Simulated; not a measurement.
Q: K (bcc (W type), Im-3m) is relaxed with DFT-r²SCAN+D4 with PAW potentials. What lattice parameters of the conventional cell result?

A: a = 5.325 Å.

Measured, for comparison: a (Å) 5.212 [static lattice; 0 K; as given in Gábor I. Csonka, John P. Perdew, Adrienn Ruzsinszky et al., Physical Review B (2009), arXiv:0903.4037] against 5.325. The calculation is for a static lattice.

Symmetry was held in the r²SCAN+D4 relaxation. The pairwise dispersion correction was not fitted to metals.

Potentials: the later of the program's two PAW sets.
